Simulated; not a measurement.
**Property card for Mo₂C**

Mo$_{2}$C:
```cif
data_C4Mo8
_chemical_formula_sum 'Mo8 C4'
_space_group_name_H-M_alt 'P 1'
_space_group_IT_number 1
_cell_length_a 4.70773
_cell_length_b 6.00388
_cell_length_c 5.17719
_cell_angle_alpha 90.000
_cell_angle_beta 90.000
_cell_angle_gamma 90.000
loop_
_space_group_symop_operation_xyz
  'x, y, z'
loop_
_atom_site_label
_atom_site_type_symbol
_atom_site_fract_x
_atom_site_fract_y
_atom_site_fract_z
_atom_site_occupancy
Mo1 Mo 0.24524 0.87816 0.07980 1
Mo2 Mo 0.75476 0.12184 0.92020 1
Mo3 Mo 0.25476 0.62184 0.57980 1
Mo4 Mo 0.74524 0.37816 0.42020 1
Mo5 Mo 0.74524 0.62184 0.92020 1
Mo6 Mo 0.25476 0.37816 0.07980 1
Mo7 Mo 0.75476 0.87816 0.42020 1
Mo8 Mo 0.24524 0.12184 0.57980 1
C1 C 0.50000 0.87691 0.75000 1
C2 C 0.50000 0.12309 0.25000 1
C3 C 0.00000 0.62309 0.25000 1
C4 C 0.00000 0.37691 0.75000 1
```

Space group Pbcn (No. 60); conventional cell a = 4.708 Å, b = 6.004 Å, c = 5.177 Å, α = 90.00°, β = 90.00°, γ = 90.00°.

Method: DFT-PBEsol with PAW potentials. Geometry: relaxed at this level of theory. Other levels are named where they apply.

**Cell and energy**

```
Property                                                       Value
-----------------------------------------------------  -------------
Volume per atom                                             12.19 Å³
Density                                                   9.26 g/cm³
Formation energy from the elements (no fitted shifts)  -195 meV/atom
```

**Electronic structure**

```
Quantity                                                                    Result
------------------------------------  --------------------------------------------
Electronic character                                             metallic (no gap)
Density of states at the Fermi level  0.57 states/eV per atom (mean over ±0.08 eV)
Gap with spin–orbit coupling                                       none (metallic)
```

**Mechanics**

```
Item                                  Value
----------------------------------  -------
Bulk modulus (Birch–Murnaghan fit)  314 GPa
Pressure derivative B′                  4.5
```

**Phonons**

```
Quantity                                       Result
-----------------------------  ----------------------
Highest zone-centre frequency                714 cm⁻¹
Zone-centre stability          no imaginary mode at Γ
```

Measured values beside these (the calculation is for a static lattice, so differences also hold thermal and zero-point effects unless the basis says static lattice):

| quantity | measured | PBEsol | basis and source |
|---|---|---|---|
| ΔH_f (eV/atom) | -0.12 | -0.20 | room temperature; 298 K; as given in Amanda Wang, Ryan Kingsbury, Matthew McDermott et al., Scientific Reports (2021), doi:10.1038/s41598-021-94550-5 |

The first step of the workflow began from a Materials Project structure, measured or hypothetical; the Crystallography Open Database files this formula in space group No. 60, but the cells were not matched. Whether it is the stable phase at ambient conditions was not checked. The cell was relaxed with PBEsol under the symmetry of its start. No spin polarisation was allowed. As this level gives no gap, phonon frequencies hold no LO–TO term and depend on the k-mesh and smearing (Fermi–Dirac, 0.1 eV here). The references are the lowest solids computed at this level, not always the standard phases. Spin–orbit coupling is left out wherever it is not named.

Potentials: the earlier of the program's two PAW sets. The files were generated under PBE; for other functionals the program regenerates the frozen cores, and for LDA and PBEsol the local potential too.
